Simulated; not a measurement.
For 1T (CdI2-type) SnSe₂, PBEsol (plane waves, PAW) gives:

| Quantity | Value |
|---|---|
| equilibrium lattice constant a | 3.818 Å |
| lattice parameter c | 6.155 Å |

What does PBE0-D4 (plane waves, PAW) give for the same quantities?


- lattice constant a: 3.787 Å (shrinks by 0.8 %)
- lattice parameter c: 6.076 Å (falls by 1.3 %)

For comparison: lattice parameter c 6.14 Å (measured, temperature not stated, no zero-point or thermal correction; as tabulated in Gonzalez and Oleynik (2016), arXiv:1609.04381).

Changes are worked out from the printed values.

Unless a cell is named, each level is at its own relaxed cell (PBEsol 25.90, PBE0-D4 25.15 Å³/atom).

Caveat: the cell comes from a level without a dispersion term, which matters for the spacing of layers, chains or molecules (PBEsol). The program's density-functional and Hartree–Fock values are scalar-relativistic unless marked +SOC, with PAW data made under PBE.
